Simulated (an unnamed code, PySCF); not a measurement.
For rock-salt MgS, LDA in the unnamed code (plane waves, PAW) gives:

```
Property                  Result
------------------  ------------
lattice constant a       5.129 Å
bulk modulus B0         83.2 GPa
cohesive energy     4.36 eV/atom
```

Task: What does CCSD(T) in PySCF (local natural orbitals, GTH pseudopotentials with an all-electron correction, Gaussian basis) give for the same quantities?

Result: 
- lattice constant a: 5.198 Å (rises by 1.3 %)
- bulk modulus: 82.3 GPa (falls by 1.1 %)
- cohesive energy: 4.12 eV/atom (drops by 0.24 eV/atom)

For comparison: lattice constant a 5.188 Å (measured, corrected for zero-point motion; as tabulated in Goldzak et al. (2022), arXiv:2208.04865); bulk modulus 81 GPa (measured, corrected for zero-point motion; as tabulated in Goldzak et al. (2022), arXiv:2208.04865); cohesive energy 4.04 eV/atom (measured, corrected for zero-point motion; as tabulated in Goldzak et al. (2022), arXiv:2208.04865).

Changes are worked out from the printed values.

Unless a cell is named, each level is at its own relaxed cell (LDA 16.87, CCSD(T) 17.56 Å³/atom).

The unnamed code's density-functional and Hartree–Fock values are scalar-relativistic unless marked +SOC, with PAW data made under PBE.

The unnamed code is an electronic-structure program.
